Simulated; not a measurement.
# SiH4O (singlet): trial inputs and their diagnosis at distance O1–H3 along a hydrogen transfer = 1.054 Å

1 input is run for SiH4O (singlet) as typed; the log has to tell whether the result can be used and what must change.

Computed with an electronic-structure code, Gaussian basis. Level: the settings change from run to run.

**1. What is computed**

The geometry derives from fragments relaxed apart (PBE0/def2-TZVP) and kept rigid, so it is no stationary point. A hydrogen atom is moved between rigid fragments.

6 atoms, charge 0, spin multiplicity 1.

Atoms are counted from 1 here; the program's logs count them from 0.

Bond lengths: O1–H2 0.960 Å, O1–H3 1.054 Å, Si4–H5 1.526 Å, Si4–H6 1.526 Å. Angles: H2–O1–H3 105.1°, H5–Si4–H6 91.2°.

**2. Attempt 1**

in.yaml

```yaml
crystal:
  periodic: [false, false, false]
  atoms:
    - {symbol: O, position_ang: [-1.956189, 0.017219, 0.000000]}
    - {symbol: H, position_ang: [-2.205499, 0.943795, 0.000000]}
    - {symbol: H, position_ang: [-0.902189, 0.017219, 0.000000]}
    - {symbol: Si, position_ang: [1.102811, 0.017219, 0.000000]}
    - {symbol: H, position_ang: [1.714991, -0.857065, 1.090012]}
    - {symbol: H, position_ang: [1.714991, -0.857065, -1.090012]}
basis:
  gaussian: {orbitals: cc-pVDZ}
correlation: {active_space: {ras: {orbitals: [7, 0, 39], electrons: 15, max_holes: 2, max_particles: 2}, fixed_orbitals: true}}
output: {forces: true}
```

Launch:

```
$ dft run in.yaml --threads 1 --pin off --events-out ev --progress --plain --max-ram 2393MiB
```

The log of the run:

```text
Functional definition: HF
  name "HF"
  cite "Fock, Z. Phys. 61, 126 (1930) doi:10.1007/BF01340294"
  parent pbe
  exchange = exact_x
  correlation = 0
487 factors; integrals over basis functions are off by at most 1.5e-3 eV
mean field evaluation 1: about -9957.2495 eV, gradient 3.4e1 eV
mean field evaluation 2: about -9957.2511 eV, gradient 3.4e1 eV
mean field evaluation 4: about -9959.8488 eV, gradient 2.3e0 eV
mean field evaluation 8: about -9959.9018 eV, gradient 1.5e-1 eV
mean field -9959.90245982 eV, -366.0196643340 hartree, gradient 2.2e-6 eV, S^2 0.000000; 0 other end points of the search recorded, 0 dependent functions left out
reference -9959.90245982 eV, -366.0196643340 hartree; 13, 13 occupied and 39, 39 virtual orbitals, 487 factors
Error: 15 electrons in 46 orbitals form no window around the highest filled level of the reference
```

Run time: 0.21 s. Hardware: 1 thread of Arm Neoverse V2, shared host.

What is wrong: The run stopped with an error. The electron count of the restricted space is wrong. Fix: count the correlated electrons again.

**3. Summary**

```tsv
attempt	level	ended	cause	time
1	CISD/cc-pVDZ	stopped by an error	the electron count of the restricted space is wrong	0.21 s
```

1 stopped by an error.
